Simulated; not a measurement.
With plane-wave PAW r²SCAN, SrTiO3 in the cubic perovskite structure (Pm-3m) relaxes to a = 3.907 Å. Sr has 12 nearest neighbours from 2.76 Å (cuboctahedral); Ti has 6 nearest neighbours from 1.95 Å (octahedral). Its formation energy from the elements is -3430 meV/atom, with no fitted shifts.

The Kohn–Sham gap is 2.26 eV (indirect). The valence maximum lies at R and the conduction minimum at Γ. The screened hybrid HSE06 puts the gap at 3.32 eV. Gap from r²SCAN with spin–orbit coupling: 2.24 eV.

The bulk modulus is 189 GPa. The relaxed-ion elastic constants in GPa are C11 = 353, C12 = 108, C44 = 122. The elastic constants imply a Debye temperature near 707 K. Perturbation theory gives ε∞ = 5.64. Born charges are Sr +2.52, Ti +7.14, O -3.22 e. The phonon dispersion is unstable, down to 93i cm⁻¹. Without the LO–TO term the highest mode at Γ lies at 536 cm⁻¹. Bader charges are Sr +1.63, Ti +2.34, O -1.32 e.

Measured, for comparison: gap (eV) 3.59 [indirect; static lattice; as given in Anna Miglio, Véronique Brousseau-Couture, Emile Godbout et al., npj Computational Materials (2020), arXiv:2011.12765] against 2.26 (2.24 with spin–orbit coupling); HSE06 3.32; a (Å) 3.890 [0 K or low temperature; 0 K; as given in D. I. Bilc, R. Orlando, R. Shaltaf et al., Physical Review B (2008), arXiv:0805.0753] against 3.907; ε∞ 5.20 [temperature not stated; as given in Aleksandr Pishtshev, Physica B Condensed Matter (2010), arXiv:1006.0353] against 5.64. The calculation is for a static lattice.

The r²SCAN relaxation kept the symmetry of its start. No spin polarisation was allowed. The references are the lowest solids computed at this level, not always the standard phases (solids in place of the gases). Spin–orbit coupling is left out wherever it is not named.

Potentials: the later of the program's two PAW sets.
